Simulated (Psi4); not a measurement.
# P2 (SMILES P#P) at HF/STO-3G

What is the vertical ionisation energy of P2 at HF/STO-3G? 

The results are computed with Psi4 1.11.

**Measured values to compare with.**

NIST CCCBDB quotes, for the gas: vertical ionisation energy 10.62 eV.

How close the calculation comes is told below.

## 1. The molecule

The species is P2 (2 atoms), meant as a singlet with charge 0. SMILES: `P#P`. The bond length is the measured one.

Bond lengths: P1–P2 1.893 Å.

## 2. Energy and forces at HF/STO-3G

The input, p2.in:

```
memory 1600 MB

molecule {
  0 1
  P
  P 1 1.8934
  symmetry c1
  no_reorient
  no_com
}

set {
  basis         STO-3G
  puream        true
  e_convergence 1e-09
  d_convergence 1e-08
  scf_type      pk
}

energy_value, wavefunction = gradient("scf", return_wfn=True)
```

Run with:

```bash
$ psi4 -n 1 p2.in p2.out
```

p2.out, shortened:

```text
[...]
  Running in c1 symmetry.
[...]
  Nuclear repulsion =   62.884162036944126
[...]
  Multiplicity = 1
[...]
  Nalpha       = 15
  Nbeta        = 15
[...]
    Number of basis functions: 18
[...]
   @RHF iter   1:  -673.75352832378235   -1.17978e+00   2.73727e-03 ADIIS/DIIS
[...]
   @RHF iter   6:  -673.75590957428813    0.00000e+00   1.99287e-10 DIIS
[...]
    Orbital Energies [Eh]
    ---------------------
    Doubly Occupied:
       1A    -78.802691     2A    -78.802596     3A     -7.148114
       4A     -7.147247     5A     -4.969665     6A     -4.969256
       7A     -4.968470     8A     -4.968470     9A     -4.967204
      10A     -4.967204    11A     -0.795925    12A     -0.478997
      13A     -0.245208    14A     -0.211981    15A     -0.211981
[...]
  @RHF Final Energy:  -673.75590957428813
   => Energetics <=
    Nuclear Repulsion Energy =             62.8841620369441259
    One-Electron Energy =               -1065.9701228558869843
    Two-Electron Energy =                 329.3300512446547259
    Total Energy =                       -673.7559095742881254
[...]
 Multipole Moments:
 ------------------------------------------------------------------------------------
     Multipole            Electronic (a.u.)      Nuclear  (a.u.)        Total (a.u.)
 ------------------------------------------------------------------------------------
 L = 1.  Multiply by 2.5417464519 to convert [e a0] to [Debye]
 Dipole X            :          0.0000000            0.0000000            0.0000000
 Dipole Y            :         -0.0000000            0.0000000           -0.0000000
 Dipole Z            :          0.0000000            0.0000000            0.0000000
 Magnitude           :                                                    0.0000000
[...]
  -Total Gradient:
     Atom            X                  Y                   Z
    ------   -----------------  -----------------  -----------------
       1        0.000000000000     0.000000000000    -0.093762757182
       2       -0.000000000000    -0.000000000000     0.093762757175
[...]
```

Run time: 1.6 s. Hardware: 1 thread of Intel Xeon at 2.80GHz (Skylake/Cascade Lake), shared host; peak memory 0.18 GiB.

## 3. The doublet cation: a single-point energy at UHF/STO-3G

The input, job.in:

```
memory 1600 MB

molecule system {
  1 2
  P      0.000000     0.000000     0.000000
  P      0.000000     0.000000     1.893400
  symmetry c1
}

set globals {
  basis         STO-3G
  reference     uhf
  puream        true
  e_convergence 1e-09
  d_convergence 1e-08
  scf_type      pk
  maxiter       100
}

energy_value, wavefunction = energy("hf", return_wfn=True)
oeprop(wavefunction, "MULLIKEN_CHARGES", "DIPOLE", "QUADRUPOLE")
```

Run with:

```bash
$ psi4 -i job.in -o job.out -n 1
```

job.out:

```text
[...]
  Running in c1 symmetry.
[...]
  Nuclear repulsion =   62.884162036944126
[...]
  Multiplicity = 2
[...]
  Nalpha       = 15
  Nbeta        = 14
[...]
    Number of basis functions: 18
[...]
   @UHF iter   1:  -673.53797557540588   -9.64232e-01   4.57689e-03 DIIS/ADIIS
[...]
   @UHF iter   7:  -673.54585483361734   -2.27374e-13   5.61874e-10 DIIS
[...]
   @S^2 Observed:                7.505186519E-01
[...]
    Orbital Energies [Eh]
    ---------------------
    Alpha Occupied:
       1A    -79.266177     2A    -79.266083     3A     -7.588233
       4A     -7.587392     5A     -5.417290     6A     -5.416086
       7A     -5.407164     8A     -5.406629     9A     -5.404558
      10A     -5.403385    11A     -1.188803    12A     -0.827542
      13A     -0.596166    14A     -0.585559    15A     -0.563798
    Alpha Virtual:
      16A     -0.150165    17A     -0.118013    18A      0.217721
    Beta Occupied:
[...]
  @UHF Final Energy:  -673.54585483361734
   => Energetics <=
    Nuclear Repulsion Energy =             62.8841620369441259
    One-Electron Energy =               -1053.8345990596062620
    Two-Electron Energy =                 317.4045821890447883
    Total Energy =                       -673.5458548336173408
  UHF NO Occupations:
  HONO-2 :   13  A 1.9999989
  HONO-1 :   14  A 1.9997418
[...]
 Multipole Moments:
 ------------------------------------------------------------------------------------
     Multipole            Electronic (a.u.)      Nuclear  (a.u.)        Total (a.u.)
 ------------------------------------------------------------------------------------
 L = 1.  Multiply by 2.5417464519 to convert [e a0] to [Debye]
 Dipole X            :         -0.0000000            0.0000000           -0.0000000
 Dipole Y            :          0.0000000            0.0000000            0.0000000
 Dipole Z            :         -0.0000000            0.0000000           -0.0000000
 Magnitude           :                                                    0.0000000
 L = 2.  Multiply by 1.3450342976 to convert [e a0^2] to [Debye ang]
 Quadrupole XX       :        -12.7215397            0.0000000          -12.7215397
 Quadrupole XY       :         -0.0091966            0.0000000           -0.0091966
[...]
  Mulliken Charges: (a.u.)
   Center  Symbol    Alpha    Beta     Spin     Total
       1     P     7.50000  7.00000  0.50000  0.50000
       2     P     7.50000  7.00000  0.50000  0.50000
   Total alpha = 15.00000, Total beta = 14.00000, Total charge =  1.00000
    Psi4 run time: 0:00:00.66
```

It took 1.8 s on 1 thread of Intel Xeon at 2.80GHz (Skylake/Cascade Lake), shared host; peak memory 0.18 GiB.

## 4. Summary of results

At HF/STO-3G:

| quantity | value |
| --- | --- |
| singlet P2: total energy | -673.75591 Eh |
| singlet P2: dipole moment | 0.00 D |
| singlet P2: HOMO energy | -5.77 eV |
| singlet P2: LUMO energy | 6.32 eV |
| singlet P2: HOMO–LUMO gap | 12.09 eV |
| singlet P2: largest force on an atom | 4.821 eV/Å |
| doublet cation: total energy | -673.54585 Eh |
| doublet cation: HOMO energy (highest over α and β) | -14.88 eV |
| doublet cation: LUMO energy (lowest over α and β) | -5.66 eV |
| doublet cation: ⟨S²⟩ | 0.751 |
| vertical ionisation energy (to the doublet cation) | 5.716 eV |

Removing an electron at fixed nuclei costs 5.72 eV (132 kcal/mol). The largest force (singlet P2) is 4.82 eV/Å: the shape isn't a stationary point for this species at this level. The negative HOMO energy of the first species, 5.77 eV, lies 0.05 eV above that difference. The measured vertical value is 10.62 eV (NIST CCCBDB): this level is 4.90 eV (46 %) too low. In a minimal basis such a difference can be off by several eV, whatever the method.
